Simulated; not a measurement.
**Where is the permittivity negative?**

A comparison from first-principles data. Between its transverse and longitudinal optical frequencies a polar crystal has a negative permittivity, reflects like a metal and carries surface phonon polaritons.

GaAs serves as the reference. Cubic crystals with one infrared-active mode.

### Data

Where the numbers come from: ω_TO: r²SCAN, linear response at the zone centre; ε∞, ε₀: r²SCAN, linear response, mean over directions (which differ by under 30 %).

The figures follow from the printed values by these rules: Lyddane–Sachs–Teller: ω_LO = ω_TO √(ε₀/ε∞); surface mode against vacuum, where ε = −1: ω_TO √((ε₀ + 1)/(ε∞ + 1)); wavelength = 10⁴/wavenumber; width = (ω_LO − ω_TO)/ω_TO.

| crystal | ω_TO (cm⁻¹) | ε∞ | ε₀ (static) | measured ω_TO (cm⁻¹) | ω_LO by LST (cm⁻¹) | surface mode (cm⁻¹) | surface-mode wavelength (μm) | band width (%) |
|---|---|---|---|---|---|---|---|---|
| GaAs (zinc blende), reference | 265 | 11.6 | 13.6 | 271 | 286.9 | 285.3 | 35.1 | 8 |
| GaP (zinc blende) | 360 | 9.36 | 11.4 | 366 | 397.3 | 393.9 | 25.4 | 10 |
| 3C-SiC | 799 | 6.52 | 9.80 | 796 | 980 | 957.5 | 10.4 | 23 |
| cubic BN | 1044 | 4.45 | 6.93 | – | 1302.8 | 1259.3 | 7.94 | 25 |
| GaN (zinc blende) | 546 | 5.50 | 9.95 | – | 734.4 | 708.7 | 14.1 | 35 |
| NaI (rock salt) | 116 | 3.16 | 6.97 | – | 172.3 | 160.6 | 62.3 | 49 |
| AgCl (rock salt) | 115 | 4.52 | 10.9 | – | 178.6 | 168.9 | 59.2 | 55 |
| LiH (rock salt) | 606 | 3.89 | 13.4 | 592 | 1124.7 | 1040 | 9.62 | 86 |
| CaO (rock salt) | 284 | 3.52 | 14.0 | 311 | 566.4 | 517.4 | 19.3 | 99 |

Runs started from generated or typed cells of the structure named: GaAs; GaP; 3C-SiC; cubic BN; GaN. Over 15 meV/atom above the lowest phase of their formula at hand: cubic BN (60 meV/atom, r²SCAN without a dispersion term, against a layered phase; the missing attraction between layers can change this difference strongly, so it doesn't settle which phase is stable). Spin–orbit coupling is left out unless named.

### Worked example

The steps for cubic BN:

ω_LO = 1044 × √(6.93/4.45) = 1302.8 cm⁻¹; surface mode: 1044 × √((6.93 + 1)/(4.45 + 1)) = 1259.3 cm⁻¹; surface-mode wavelength: 10⁴/1259.3 = 7.94 μm; band width: 100 × (1302.8 − 1044)/1044 = 25 %.

Worked for GaAs:

1. ω_LO = 265 × √(13.6/11.6) = 286.9 cm⁻¹
2. surface mode: 265 × √((13.6 + 1)/(11.6 + 1)) = 285.3 cm⁻¹
3. surface-mode wavelength: 10⁴/285.3 = 35.1 μm
4. band width: 100 × (286.9 − 265)/265 = 8 %

### Result

By band width (highest first): CaO (99 ± 6.4), LiH (86 ± 6.0), AgCl (55 ± 5.0) ≈ NaI (49 ± 4.8), GaN (35 ± 4.3), cubic BN (25 ± 4.0) ≈ 3C-SiC (23 ± 4.0), GaP (10 ± 3.6) ≈ GaAs (8 ± 3.5). The ± follows from allowances picked for this note (ω_TO 3 %, ε∞ 4 %, ε₀ 5 %, 0.5 % on the figure itself), carried to first order and added in quadrature; ≈ joins neighbours closer than their two ± added in quadrature. 7 of the 8 others clearly beat the reference on this figure.

The trade-off between high band width and low surface-mode wavelength leaves these rows undominated: cubic BN (25, 7.94); LiH (86, 9.62); CaO (99, 19.3). The reference is off the front.

Band width falls with ε∞ in these rows (rank correlation −0.83 over 9 rows). The usual reason: a large electronic permittivity screens the longitudinal field.

ω_TO, computed minus measured: GaAs −2 %, GaP −2 %, 3C-SiC +0 %, LiH +2 %, CaO −9 %. The miss passes 2.5 times the allowance (10 % at least for gaps, and where none is set) for CaO; the cause may lie in the method, in the phase or state computed, or in the measured entry. First-placed CaO is among the rows that miss most.

### Caveats

Damping, which sets the quality of the modes, is not computed. Where several phases of a formula are at hand, those over 0.1 eV/atom above the lowest were not drawn (by r²SCAN where it compared them, else by the largest value; a layered or molecular lowest phase counts only with a dispersion term); other phases could lie lower still. Each row is the phase named, which need not be the stable one under ambient conditions. The rows are a sample and no shortlist: familiar crystals first, some related and some not, whatever their agreement with measurement; tables with many equal figures were not kept. Limits of the draw: cubic crystals with one polar mode, ε₀ over 1.03 ε∞; for ε, a gap over 0.5 eV at its level, values under 300, no layered crystals; no unfamiliar magnets, and cubic perovskites only if shown or known to be stable. As a rule kept out of such tables: 4f compounds, open-shell compounds run without a Hubbard term, cells found unstable in the tests at hand, cells close to a higher symmetry, and runs set to a pressure or over 12 % in volume from the crystal's fullest run. A dash marks a value that is not given here.

A measured value of the kinds listed is shown where the reference table holds a checked lead value of that kind for the structure, not marked there as doubtful, approximate or recalled, whatever its agreement with ours; values from the Materials Project, the COD, web pages and sources after 2024 are not used, and direct gaps only where our runs find the gap direct. Sources of the measured entries: GaAs ω_TO (temperature not stated), GaP ω_TO (temperature not stated), as given in Han et al. 2011, arXiv:1107.0196. 3C-SiC ω_TO (temperature not stated), as given in Wang et al. 1996, arXiv:mtrl-th/9510002. LiH ω_TO (temperature not stated), as given in arXiv:2311.05107. CaO ω_TO (temperature not stated), as given in Roshan et al. 2021, arXiv:2110.13857. Differences from them hold thermal and zero-point effects unless the basis says static lattice.
